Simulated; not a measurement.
With DFT-LDA with PAW potentials, Nb in the bcc (W type) structure (Im-3m) relaxes to a = 3.248 Å.

Electronic character: metallic (no gap).

An equation-of-state fit gives a bulk modulus of 188 GPa. The relaxed-ion elastic constants in GPa are C11 = 276, C12 = 148, C44 = 10.7. The elastic constants imply a Debye temperature near 215 K.

Measured, for comparison: a (Å) 3.294 [static lattice; 0 K; as given in Daniel Mejia-Rodriguez, S. B. Trickey, Physical review. B. (2018), arXiv:1807.09216] against 3.248; B₀ (GPa) 173 [static lattice; 0 K; as given in Daniel Mejia-Rodriguez, S. B. Trickey, Physical review. B. (2018), arXiv:1807.09216] against 188; C11 (GPa) 253 [0 K or low temperature; 4 K; as given in Rui Wang, Xiaoxiao Ma, Linfeng Zhang et al., Physical Review Materials (2022), arXiv:2209.12322] against 276. The calculation is for a static lattice.

The LDA relaxation kept the symmetry of its start. No spin polarisation was allowed. As this level gives no gap, shear constants depend on the k-mesh and smearing (Fermi–Dirac, 0.1 eV here). Scalar-relativistic: spin–orbit coupling is off unless named, which matters more the heavier the elements.

Potentials: the earlier of the program's two PAW sets. The files were generated under PBE; for other functionals the program regenerates the frozen cores, and for LDA and PBEsol the local potential too.
